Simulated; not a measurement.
Body-centred tetragonal In was calculated with BLYP (PAW).

Numerical settings: plane-wave cutoff 520 eV, 24×24×24 k mesh, Fermi–Dirac smearing 0.05 eV, scalar-relativistic PAW data made under PBE.

Computed points:

| V (Å³/atom) | E − E_lowest (meV/atom) |
|---|---|
| 29.766 | 3.96 |
| 30.386 | 0.96 |
| 31.006 | 0.00 |
| 31.626 | 0.84 |
| 32.246 | 3.26 |

**Question.** What bulk modulus B0 and pressure derivative B′ does a third-order Birch–Murnaghan fit give?

**Answer.** V0 = 31.015 Å³/atom, B0 = 23.2 GPa, B′ = 5.2 (fit to the energies at full precision).

Shape and atoms are relaxed at each volume.

Measured, for comparison: bulk modulus 44.7 GPa, equilibrium volume per atom 25.70 Å³/atom (copied from a table, unchecked, extrapolated to 0 K and zero-point effects removed; as tabulated in Lejaeghere et al. (2013), arXiv:1204.2733). Computed less measured: bulk modulus not scored (unchecked), equilibrium volume per atom not scored (unchecked).

Note: the computed volume is over a tenth larger than the measured one. BLYP commonly gives too large volumes for heavier metals.

Spin–orbit coupling is not included.

The computed numbers hold no vibrational or temperature effects.

Computing time: very roughly 11 core-minutes.
